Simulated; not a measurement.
## Cohesive energy of some main-group oxides

Method: r²SCAN (plane waves, PAW). References are measured values corrected to a static lattice.

Values in eV/atom.

```json
[
 {"solid": "wurtzite ZnO", "reference": "3.8", "r²SCAN": "3.79", "error (eV/atom)": "-0.01"},
 {"solid": "corundum (α-Al2O3)", "reference": "6.43", "r²SCAN": "6.45", "error (eV/atom)": "+0.02"},
 {"solid": "rock-salt SrO", "reference": "5.23", "r²SCAN": "5.29", "error (eV/atom)": "+0.06"},
 {"solid": "rock-salt CaO", "reference": "5.53", "r²SCAN": "5.68", "error (eV/atom)": "+0.15"},
 {"solid": "rock-salt MgO", "reference": "5.2", "r²SCAN": "5.25", "error (eV/atom)": "+0.05"},
 {"solid": "α-quartz (SiO2)", "reference": "6.45", "r²SCAN": "6.47", "error (eV/atom)": "+0.02"},
 {"solid": "antifluorite Li2O", "reference": "4.06", "r²SCAN": "3.98", "error (eV/atom)": "-0.08"}
]
```

Over these 7 solids the mean error is +0.03 eV/atom, the mean absolute error 0.06 eV/atom (median 0.05 eV/atom), and the worst case rock-salt CaO at +0.15 eV/atom; the value is above the reference in 5 of 7 cases.

All these references are brought to a static lattice.

Differences are worked out from the printed values.

Free atoms are spin-polarised, in the lowest state found; at levels without +SOC their spin–orbit coupling is left out. Each level is taken at its own relaxed cell. The program's density-functional and Hartree–Fock values are scalar-relativistic unless marked +SOC, with PAW data made under PBE.

The program's runs of these crystals have no spin polarisation.

Not in this set, of the main-group oxides with a reference value in our tables and a result at some level: 2 for no value at r²SCAN (not run, a failed fit, an unstable or unbound cell, or a value held back for tests); 2 for the spin–orbit terms of free Br, In, Sn, Te, I and atoms past barium, a cut that leaves lighter open-shell atoms' terms in the errors. These can be a level's best or worst cases. At least 3 more with a reference value are held back for tests. Solids without a released value at any level aren't counted. Layered and molecular crystals are counted apart.

References as tabulated in Mejia-Rodriguez and Trickey (2018), arXiv:1807.09216. Worked out here from the CRC Handbook's enthalpies at 298 K, with a Debye model for the thermal and zero-point parts: ZnO, Al2O3, SrO, CaO, SiO2, Li2O.
